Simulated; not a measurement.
# BeBH (triplet): PBE, BLYP, r2SCAN, B97M-V, PBE0, B3LYP over vertical spin and charge gaps, def2-QZVPP

How well do these functionals follow the top wave-function level for BeBH (triplet) over vertical spin and charge gaps?

Method: def2-QZVPP, all electrons in the functionals; program: unnamed code, Gaussian basis.

The runs, in order: PBE, BLYP, r2SCAN, B97M-V, PBE0, B3LYP, at charge 0, triplet; charge 0, singlet; charge 0, quintet; charge 1, doublet; charge 1, quartet.

2 further runs of the same task are left out: 2 set aside as unsound or not needed.

### 1 What is computed

The geometry is a PBE0/def2-TZVP stationary point (not a proven minimum).

3 atoms, charge 0, spin multiplicity 3.

Atoms are counted from 1 here; the program's logs count them from 0.

Bond lengths: B1–Be2 1.813 Å, B1–H3 1.189 Å. Angles: Be2–B1–H3 180.0°.

No dispersion term is added; B97M-V holds VV10 nonlocal correlation. B3LYP takes the VWN-RPA correlation.

The geometry shown and the zero of energy belong to the point charge 0, triplet. The yardstick, UCCSD(T), and other wave-function levels (R restricted, U unrestricted, valence and pair active spaces) come from earlier runs.

### 2 PBE, charge 0, triplet

Contents of in.yaml:

```yaml
crystal:
  periodic: [false, false, false]
  atoms:
    - {symbol: B, position_ang: [0.000000, 0.000000, 0.207806]}
    - {symbol: Be, position_ang: [0.000000, 0.000000, -1.605007]}
    - {symbol: H, position_ang: [0.000000, 0.000000, 1.397201]}
basis:
  gaussian: {orbitals: "def2-QZVPP.json"}
magnetization: {spin_polarized: true, initial_magnetization: 2}
hamiltonian: {xc: {name: PBE}}
output: {orbitals: {seedname: orbitals}}
```

On the command line:

```sh
dft run in.yaml --threads 1 --pin off --events-out ev --progress --plain --max-ram 2393MiB
```

The log of the run (excerpt; [...] marks lines left out):

```text
Functional definition: PBE
  name "PBE"
  cite "Perdew, Burke & Ernzerhof, Phys. Rev. Lett. 77, 3865 (1996) doi:10.1103/PhysRevLett.77.3865"
  parent pbe
[...]
423 factors; their error is unknown
[...]
mean field -1086.96787512 eV, -39.9453326372 hartree, gradient 9.2e-6 eV, S^2 2.006604; 12 other end points of the search recorded, 0 dependent functions left out
reference -1086.96791965 eV, -39.9453342740 hartree; 6, 4 occupied and 117, 119 virtual orbitals, 423 factors
Total energy: -1086.96791965 eV, -39.9453342740 hartree
```

It took 17 s on 1 thread of Arm Neoverse N1, shared host.

From the report: ⟨S²⟩ of the determinant 2.007 (pure triplet: 2.00).

### 3 PBE, charge 0, singlet

Edit in.yaml of step 2 so:

```diff
@@ -8,3 +8,3 @@
   gaussian: {orbitals: "def2-QZVPP.json"}
-magnetization: {spin_polarized: true, initial_magnetization: 2}
+magnetization: {spin_polarized: true, initial_magnetization: 0}
 hamiltonian: {xc: {name: PBE}}
```

Launched as before.

The log of the run (excerpt; [...] marks lines left out):

```text
Functional definition: PBE
  name "PBE"
  cite "Perdew, Burke & Ernzerhof, Phys. Rev. Lett. 77, 3865 (1996) doi:10.1103/PhysRevLett.77.3865"
  parent pbe
[...]
423 factors; their error is unknown
[...]
mean field -1086.82467997 eV, -39.9400703126 hartree, gradient 5.2e-6 eV, S^2 1.003622; 17 other end points of the search recorded, 0 dependent functions left out
reference -1086.82472184 eV, -39.9400718515 hartree; 5, 5 occupied and 118, 118 virtual orbitals, 423 factors
Total energy: -1086.82472184 eV, -39.9400718515 hartree
```

Run time: 31 s. Hardware: 1 thread of Arm Neoverse N1, shared host.

From the report: ⟨S²⟩ of the determinant 1.004 (pure singlet: 0.00). The determinant is far from a pure spin state, so its energy mixes those of several spin states (harmless only where they are near-degenerate, as at dissociation).

From charge 0, triplet: +0.143 eV.

### 4 PBE, charge 0, quintet

Edit in.yaml of step 3 so:

```diff
@@ -8,3 +8,3 @@
   gaussian: {orbitals: "def2-QZVPP.json"}
-magnetization: {spin_polarized: true, initial_magnetization: 0}
+magnetization: {spin_polarized: true, initial_magnetization: 4}
 hamiltonian: {xc: {name: PBE}}
```

The command is unchanged.

The log of the run (excerpt; [...] marks lines left out):

```text
Functional definition: PBE
  name "PBE"
  cite "Perdew, Burke & Ernzerhof, Phys. Rev. Lett. 77, 3865 (1996) doi:10.1103/PhysRevLett.77.3865"
  parent pbe
[...]
423 factors; their error is unknown
[...]
mean field -1084.18842314 eV, -39.8431896611 hartree, gradient 1.5e-5 eV, S^2 6.001236; 0 other end points of the search recorded, 0 dependent functions left out
reference -1084.18846994 eV, -39.8431913809 hartree; 7, 3 occupied and 116, 120 virtual orbitals, 423 factors
Total energy: -1084.18846994 eV, -39.8431913809 hartree
```

Wall time 2.8 s (1 thread of Arm Neoverse N1, shared host).

From the report: ⟨S²⟩ of the determinant 6.001 (pure quintet: 6.00).

From charge 0, triplet: +2.779 eV.

### 5 PBE, charge 1, doublet

Edit in.yaml of step 4 so:

```diff
@@ -8,3 +8,4 @@
   gaussian: {orbitals: "def2-QZVPP.json"}
-magnetization: {spin_polarized: true, initial_magnetization: 4}
+total_charge: 1
+magnetization: {spin_polarized: true, initial_magnetization: 1}
 hamiltonian: {xc: {name: PBE}}
```

Same command.

The log of the run (excerpt; [...] marks lines left out):

```text
Functional definition: PBE
  name "PBE"
  cite "Perdew, Burke & Ernzerhof, Phys. Rev. Lett. 77, 3865 (1996) doi:10.1103/PhysRevLett.77.3865"
  parent pbe
[...]
423 factors; their error is unknown
[...]
mean field -1079.20461400 eV, -39.6600380535 hartree, gradient 1.0e-5 eV, S^2 0.755662; 9 other end points of the search recorded, 0 dependent functions left out
reference -1079.20466157 eV, -39.6600398015 hartree; 5, 4 occupied and 118, 119 virtual orbitals, 423 factors
Total energy: -1079.20466157 eV, -39.6600398015 hartree
```

Wall time 11 s (1 thread of Arm Neoverse N1, shared host).

From the report: ⟨S²⟩ of the determinant 0.756 (pure doublet: 0.75).

From charge 0, triplet: +7.763 eV.

### 6 PBE, charge 1, quartet

Edit in.yaml of step 5 so:

```diff
@@ -9,3 +9,3 @@
 total_charge: 1
-magnetization: {spin_polarized: true, initial_magnetization: 1}
+magnetization: {spin_polarized: true, initial_magnetization: 3}
 hamiltonian: {xc: {name: PBE}}
```

The command is unchanged.

The log of the run (excerpt; [...] marks lines left out):

```text
Functional definition: PBE
  name "PBE"
  cite "Perdew, Burke & Ernzerhof, Phys. Rev. Lett. 77, 3865 (1996) doi:10.1103/PhysRevLett.77.3865"
  parent pbe
[...]
423 factors; their error is unknown
[...]
mean field -1075.87606029 eV, -39.5377159607 hartree, gradient 3.5e-6 eV, S^2 3.751683; 4 other end points of the search recorded, 0 dependent functions left out
reference -1075.87611307 eV, -39.5377179005 hartree; 6, 3 occupied and 117, 120 virtual orbitals, 423 factors
Total energy: -1075.87611307 eV, -39.5377179005 hartree
```

It took 9 s on 1 thread of Arm Neoverse N1, shared host.

From the report: ⟨S²⟩ of the determinant 3.752 (pure quartet: 3.75).

From charge 0, triplet: +11.092 eV.

### 7 BLYP, charge 0, triplet

Contents of in.yaml:

```yaml
crystal:
  periodic: [false, false, false]
  atoms:
    - {symbol: B, position_ang: [0.000000, 0.000000, 0.207806]}
    - {symbol: Be, position_ang: [0.000000, 0.000000, -1.605007]}
    - {symbol: H, position_ang: [0.000000, 0.000000, 1.397201]}
basis:
  gaussian: {orbitals: "def2-QZVPP.json"}
magnetization: {spin_polarized: true, initial_magnetization: 2}
hamiltonian: {xc: {name: BLYP}}
```

The command is unchanged.

The log of the run (excerpt; [...] marks lines left out):

```text
Functional definition: BLYP
  name "BLYP"
  cite "Becke, Phys. Rev. A 38, 3098 (1988) doi:10.1103/PhysRevA.38.3098"
  cite "Lee, Yang & Parr, Phys. Rev. B 37, 785 (1988) doi:10.1103/PhysRevB.37.785"
[...]
423 factors; their error is unknown
[...]
mean field -1088.66204811 eV, -40.0075923464 hartree, gradient 2.3e-6 eV, S^2 2.002785; 9 other end points of the search recorded, 0 dependent functions left out
reference -1088.66231648 eV, -40.0076022090 hartree; 6, 4 occupied and 117, 119 virtual orbitals, 423 factors
Total energy: -1088.66231648 eV, -40.0076022090 hartree
```

Wall time 17 s (1 thread of Arm Neoverse N1, shared host).

From the report: ⟨S²⟩ of the determinant 2.003 (pure triplet: 2.00).

### 8 BLYP, charge 0, singlet

Edit in.yaml of step 7 so:

```diff
@@ -8,3 +8,3 @@
   gaussian: {orbitals: "def2-QZVPP.json"}
-magnetization: {spin_polarized: true, initial_magnetization: 2}
+magnetization: {spin_polarized: true, initial_magnetization: 0}
 hamiltonian: {xc: {name: BLYP}}
```

The command is unchanged.

The log of the run (excerpt; [...] marks lines left out):

```text
Functional definition: BLYP
  name "BLYP"
  cite "Becke, Phys. Rev. A 38, 3098 (1988) doi:10.1103/PhysRevA.38.3098"
  cite "Lee, Yang & Parr, Phys. Rev. B 37, 785 (1988) doi:10.1103/PhysRevB.37.785"
[...]
423 factors; their error is unknown
[...]
mean field -1088.56290131 eV, -40.0039487688 hartree, gradient 5.7e-6 eV, S^2 1.002738; 14 other end points of the search recorded, 0 dependent functions left out
reference -1088.56316808 eV, -40.0039585724 hartree; 5, 5 occupied and 118, 118 virtual orbitals, 423 factors
Total energy: -1088.56316808 eV, -40.0039585724 hartree
```

Run time: 32 s. Hardware: 1 thread of Arm Neoverse N1, shared host.

From the report: ⟨S²⟩ of the determinant 1.003 (pure singlet: 0.00). The determinant is far from a pure spin state, so its energy mixes those of several spin states (harmless only where they are near-degenerate, as at dissociation).

From charge 0, triplet: +0.099 eV.

### 9 BLYP, charge 0, quintet

Edit in.yaml of step 8 so:

```diff
@@ -8,3 +8,3 @@
   gaussian: {orbitals: "def2-QZVPP.json"}
-magnetization: {spin_polarized: true, initial_magnetization: 0}
+magnetization: {spin_polarized: true, initial_magnetization: 4}
 hamiltonian: {xc: {name: BLYP}}
```

The command is unchanged.

The log of the run (excerpt; [...] marks lines left out):

```text
Functional definition: BLYP
  name "BLYP"
  cite "Becke, Phys. Rev. A 38, 3098 (1988) doi:10.1103/PhysRevA.38.3098"
  cite "Lee, Yang & Parr, Phys. Rev. B 37, 785 (1988) doi:10.1103/PhysRevB.37.785"
[...]
423 factors; their error is unknown
[...]
mean field -1085.50050173 eV, -39.8914076599 hartree, gradient 1.6e-5 eV, S^2 6.000984; 0 other end points of the search recorded, 0 dependent functions left out
reference -1085.50078337 eV, -39.8914180101 hartree; 7, 3 occupied and 116, 120 virtual orbitals, 423 factors
Total energy: -1085.50078337 eV, -39.8914180101 hartree
```

Run time: 2.6 s. Hardware: 1 thread of Arm Neoverse N1, shared host.

From the report: ⟨S²⟩ of the determinant 6.001 (pure quintet: 6.00).

From charge 0, triplet: +3.162 eV.

### 10 BLYP, charge 1, doublet

Edit in.yaml of step 9 so:

```diff
@@ -8,3 +8,4 @@
   gaussian: {orbitals: "def2-QZVPP.json"}
-magnetization: {spin_polarized: true, initial_magnetization: 4}
+total_charge: 1
+magnetization: {spin_polarized: true, initial_magnetization: 1}
 hamiltonian: {xc: {name: BLYP}}
```

The command is unchanged.

The log of the run (excerpt; [...] marks lines left out):

```text
Functional definition: BLYP
  name "BLYP"
  cite "Becke, Phys. Rev. A 38, 3098 (1988) doi:10.1103/PhysRevA.38.3098"
  cite "Lee, Yang & Parr, Phys. Rev. B 37, 785 (1988) doi:10.1103/PhysRevB.37.785"
[...]
423 factors; their error is unknown
[...]
mean field -1081.08882288 eV, -39.7292814525 hartree, gradient 8.5e-6 eV, S^2 0.754388; 9 other end points of the search recorded, 0 dependent functions left out
reference -1081.08910789 eV, -39.7292919266 hartree; 5, 4 occupied and 118, 119 virtual orbitals, 423 factors
Total energy: -1081.08910789 eV, -39.7292919266 hartree
```

It took 11 s on 1 thread of Arm Neoverse N1, shared host.

From the report: ⟨S²⟩ of the determinant 0.754 (pure doublet: 0.75).

From charge 0, triplet: +7.573 eV.

### 11 BLYP, charge 1, quartet

Edit in.yaml of step 10 so:

```diff
@@ -9,3 +9,3 @@
 total_charge: 1
-magnetization: {spin_polarized: true, initial_magnetization: 1}
+magnetization: {spin_polarized: true, initial_magnetization: 3}
 hamiltonian: {xc: {name: BLYP}}
```

Same command.

The log of the run (excerpt; [...] marks lines left out):

```text
Functional definition: BLYP
  name "BLYP"
  cite "Becke, Phys. Rev. A 38, 3098 (1988) doi:10.1103/PhysRevA.38.3098"
  cite "Lee, Yang & Parr, Phys. Rev. B 37, 785 (1988) doi:10.1103/PhysRevB.37.785"
[...]
423 factors; their error is unknown
[...]
mean field -1077.42053075 eV, -39.5944742031 hartree, gradient 5.3e-6 eV, S^2 3.751183; 10 other end points of the search recorded, 0 dependent functions left out
reference -1077.42081941 eV, -39.5944848112 hartree; 6, 3 occupied and 117, 120 virtual orbitals, 423 factors
Total energy: -1077.42081941 eV, -39.5944848112 hartree
```

Wall time 14 s (1 thread of Arm Neoverse N1, shared host).

From the report: ⟨S²⟩ of the determinant 3.751 (pure quartet: 3.75).

From charge 0, triplet: +11.241 eV.

### 12 r2SCAN, charge 0, triplet

Edit in.yaml of step 11 so:

```diff
@@ -8,4 +8,3 @@
   gaussian: {orbitals: "def2-QZVPP.json"}
-total_charge: 1
-magnetization: {spin_polarized: true, initial_magnetization: 3}
-hamiltonian: {xc: {name: BLYP}}
+magnetization: {spin_polarized: true, initial_magnetization: 2}
+hamiltonian: {xc: {name: r2SCAN}}
```

Same command.

The log of the run (excerpt; [...] marks lines left out):

```text
Functional definition: r2SCAN
  name "r2SCAN"
  cite "Furness, Kaplan, Ning, Perdew & Sun, J. Phys. Chem. Lett. 11, 8208 (2020) doi:10.1021/acs.jpclett.0c02405"
  cite "Furness, Kaplan, Ning, Perdew & Sun, J. Phys. Chem. Lett. 11, 9248 (2020) doi:10.1021/acs.jpclett.0c03077"
  parent r2scan
[...]
423 factors; their error is unknown
[...]
mean field -1088.38660383 eV, -39.9974699560 hartree, gradient 2.9e-6 eV, S^2 2.007072; 7 other end points of the search recorded, 0 dependent functions left out
reference -1088.38662399 eV, -39.9974706965 hartree; 6, 4 occupied and 117, 119 virtual orbitals, 423 factors
Total energy: -1088.38662399 eV, -39.9974706965 hartree
```

Run time: 21 s. Hardware: 1 thread of Arm Neoverse N1, shared host.

From the report: ⟨S²⟩ of the determinant 2.007 (pure triplet: 2.00).

### 13 r2SCAN, charge 0, singlet

Edit in.yaml of step 12 so:

```diff
@@ -8,3 +8,3 @@
   gaussian: {orbitals: "def2-QZVPP.json"}
-magnetization: {spin_polarized: true, initial_magnetization: 2}
+magnetization: {spin_polarized: true, initial_magnetization: 0}
 hamiltonian: {xc: {name: r2SCAN}}
```

Same command.

The log of the run (excerpt; [...] marks lines left out):

```text
Functional definition: r2SCAN
  name "r2SCAN"
  cite "Furness, Kaplan, Ning, Perdew & Sun, J. Phys. Chem. Lett. 11, 8208 (2020) doi:10.1021/acs.jpclett.0c02405"
  cite "Furness, Kaplan, Ning, Perdew & Sun, J. Phys. Chem. Lett. 11, 9248 (2020) doi:10.1021/acs.jpclett.0c03077"
  parent r2scan
[...]
423 factors; their error is unknown
[...]
mean field -1088.23978294 eV, -39.9920743877 hartree, gradient 1.9e-6 eV, S^2 1.007791; 14 other end points of the search recorded, 0 dependent functions left out
reference -1088.23980464 eV, -39.9920751851 hartree; 5, 5 occupied and 118, 118 virtual orbitals, 423 factors
Total energy: -1088.23980464 eV, -39.9920751851 hartree
```

Run time: 56 s. Hardware: 1 thread of Arm Neoverse N1, shared host.

From the report: ⟨S²⟩ of the determinant 1.008 (pure singlet: 0.00). The determinant is far from a pure spin state, so its energy mixes those of several spin states (harmless only where they are near-degenerate, as at dissociation).

From charge 0, triplet: +0.147 eV.

### 14 r2SCAN, charge 0, quintet

Edit in.yaml of step 13 so:

```diff
@@ -8,3 +8,3 @@
   gaussian: {orbitals: "def2-QZVPP.json"}
-magnetization: {spin_polarized: true, initial_magnetization: 0}
+magnetization: {spin_polarized: true, initial_magnetization: 4}
 hamiltonian: {xc: {name: r2SCAN}}
```

Same command.

The log of the run (excerpt; [...] marks lines left out):

```text
Functional definition: r2SCAN
  name "r2SCAN"
  cite "Furness, Kaplan, Ning, Perdew & Sun, J. Phys. Chem. Lett. 11, 8208 (2020) doi:10.1021/acs.jpclett.0c02405"
  cite "Furness, Kaplan, Ning, Perdew & Sun, J. Phys. Chem. Lett. 11, 9248 (2020) doi:10.1021/acs.jpclett.0c03077"
  parent r2scan
[...]
423 factors; their error is unknown
[...]
mean field -1085.83137948 eV, -39.9035671930 hartree, gradient 1.6e-5 eV, S^2 6.002177; 0 other end points of the search recorded, 0 dependent functions left out
reference -1085.83139974 eV, -39.9035679376 hartree; 7, 3 occupied and 116, 120 virtual orbitals, 423 factors
Total energy: -1085.83139974 eV, -39.9035679376 hartree
```

It took 4.8 s on 1 thread of Arm Neoverse N1, shared host.

From the report: ⟨S²⟩ of the determinant 6.002 (pure quintet: 6.00).

From charge 0, triplet: +2.555 eV.

### 15 r2SCAN, charge 1, doublet

Edit in.yaml of step 14 so:

```diff
@@ -8,3 +8,4 @@
   gaussian: {orbitals: "def2-QZVPP.json"}
-magnetization: {spin_polarized: true, initial_magnetization: 4}
+total_charge: 1
+magnetization: {spin_polarized: true, initial_magnetization: 1}
 hamiltonian: {xc: {name: r2SCAN}}
```

Same command.

The log of the run (excerpt; [...] marks lines left out):

```text
Functional definition: r2SCAN
  name "r2SCAN"
  cite "Furness, Kaplan, Ning, Perdew & Sun, J. Phys. Chem. Lett. 11, 8208 (2020) doi:10.1021/acs.jpclett.0c02405"
  cite "Furness, Kaplan, Ning, Perdew & Sun, J. Phys. Chem. Lett. 11, 9248 (2020) doi:10.1021/acs.jpclett.0c03077"
  parent r2scan
[...]
423 factors; their error is unknown
[...]
mean field -1080.54710646 eV, -39.7093737411 hartree, gradient 1.9e-5 eV, S^2 0.760952; 9 other end points of the search recorded, 0 dependent functions left out
reference -1080.54712371 eV, -39.7093743752 hartree; 5, 4 occupied and 118, 119 virtual orbitals, 423 factors
Total energy: -1080.54712371 eV, -39.7093743752 hartree
```

Run time: 21 s. Hardware: 1 thread of Arm Neoverse N1, shared host.

From the report: ⟨S²⟩ of the determinant 0.761 (pure doublet: 0.75).

From charge 0, triplet: +7.840 eV.

### 16 r2SCAN, charge 1, quartet

Edit in.yaml of step 15 so:

```diff
@@ -9,3 +9,3 @@
 total_charge: 1
-magnetization: {spin_polarized: true, initial_magnetization: 1}
+magnetization: {spin_polarized: true, initial_magnetization: 3}
 hamiltonian: {xc: {name: r2SCAN}}
```

The command is unchanged.

The log of the run (excerpt; [...] marks lines left out):

```text
Functional definition: r2SCAN
  name "r2SCAN"
  cite "Furness, Kaplan, Ning, Perdew & Sun, J. Phys. Chem. Lett. 11, 8208 (2020) doi:10.1021/acs.jpclett.0c02405"
  cite "Furness, Kaplan, Ning, Perdew & Sun, J. Phys. Chem. Lett. 11, 9248 (2020) doi:10.1021/acs.jpclett.0c03077"
  parent r2scan
[...]
423 factors; their error is unknown
[...]
mean field -1077.36716781 eV, -39.5925131513 hartree, gradient 6.6e-6 eV, S^2 3.752928; 4 other end points of the search recorded, 0 dependent functions left out
reference -1077.36718626 eV, -39.5925138292 hartree; 6, 3 occupied and 117, 120 virtual orbitals, 423 factors
Total energy: -1077.36718626 eV, -39.5925138292 hartree
```

It took 16 s on 1 thread of Arm Neoverse N1, shared host.

From the report: ⟨S²⟩ of the determinant 3.753 (pure quartet: 3.75).

From charge 0, triplet: +11.019 eV.

### 17 B97M-V, charge 0, triplet

Edit in.yaml of step 16 so:

```diff
@@ -8,4 +8,3 @@
   gaussian: {orbitals: "def2-QZVPP.json"}
-total_charge: 1
-magnetization: {spin_polarized: true, initial_magnetization: 3}
-hamiltonian: {xc: {name: r2SCAN}}
+magnetization: {spin_polarized: true, initial_magnetization: 2}
+hamiltonian: {xc: {name: B97M-V}}
```

The command is unchanged.

The log of the run (excerpt; [...] marks lines left out):

```text
Functional definition: B97M-V
  name "B97M-V"
  cite "Mardirossian & Head-Gordon, J. Chem. Phys. 142, 074111 (2015) doi:10.1063/1.4907719"
  cite "Becke, J. Chem. Phys. 107, 8554 (1997) doi:10.1063/1.475007"
  cite "Vydrov & Van Voorhis, J. Chem. Phys. 133, 244103 (2010) doi:10.1063/1.3521275"
  # Of w^i u^j: cxij and so on, Table III.
[...]
  gx(w, u) = cx00 + cx01*u + cx02*u^2 + (cx10 + cx11*u)*w
[...]
  gos(w, u) = cos00 + cos01*u + cos03*u^3 + cos10*w + cos32*w^3*u^2
[...]
      + integral(e_c_pw_mod_opposite_spin*gos(b97_w_opposite, b97_u_opposite)) + vv10(b, c)
423 factors; their error is unknown
[...]
mean field -1089.86498193 eV, -40.0517993491 hartree, gradient 1.5e-5 eV, S^2 2.005739; 9 other end points of the search recorded, 0 dependent functions left out
reference -1089.86504525 eV, -40.0518016759 hartree; 6, 4 occupied and 117, 119 virtual orbitals, 423 factors
Total energy: -1089.86504525 eV, -40.0518016759 hartree
```

Wall time 45 s (1 thread of Arm Neoverse N1, shared host).

From the report: ⟨S²⟩ of the determinant 2.006 (pure triplet: 2.00).

### 18 B97M-V, charge 0, singlet

Edit in.yaml of step 17 so:

```diff
@@ -8,3 +8,3 @@
   gaussian: {orbitals: "def2-QZVPP.json"}
-magnetization: {spin_polarized: true, initial_magnetization: 2}
+magnetization: {spin_polarized: true, initial_magnetization: 0}
 hamiltonian: {xc: {name: B97M-V}}
```

Launched as before.

The log of the run (excerpt; [...] marks lines left out):

```text
Functional definition: B97M-V
  name "B97M-V"
  cite "Mardirossian & Head-Gordon, J. Chem. Phys. 142, 074111 (2015) doi:10.1063/1.4907719"
  cite "Becke, J. Chem. Phys. 107, 8554 (1997) doi:10.1063/1.475007"
  cite "Vydrov & Van Voorhis, J. Chem. Phys. 133, 244103 (2010) doi:10.1063/1.3521275"
  # Of w^i u^j: cxij and so on, Table III.
[...]
  gx(w, u) = cx00 + cx01*u + cx02*u^2 + (cx10 + cx11*u)*w
[...]
  gos(w, u) = cos00 + cos01*u + cos03*u^3 + cos10*w + cos32*w^3*u^2
[...]
      + integral(e_c_pw_mod_opposite_spin*gos(b97_w_opposite, b97_u_opposite)) + vv10(b, c)
423 factors; their error is unknown
[...]
mean field -1089.64240562 eV, -40.0436198202 hartree, gradient 4.0e-6 eV, S^2 1.003842; 16 other end points of the search recorded, 0 dependent functions left out
reference -1089.64246583 eV, -40.0436220330 hartree; 5, 5 occupied and 118, 118 virtual orbitals, 423 factors
Total energy: -1089.64246583 eV, -40.0436220330 hartree
```

Wall time 1.9 min (1 thread of Arm Neoverse N1, shared host); peak memory 0.26 GiB.

From the report: ⟨S²⟩ of the determinant 1.004 (pure singlet: 0.00). The determinant is far from a pure spin state, so its energy mixes those of several spin states (harmless only where they are near-degenerate, as at dissociation).

From charge 0, triplet: +0.223 eV.

[end of part 1 of 2]
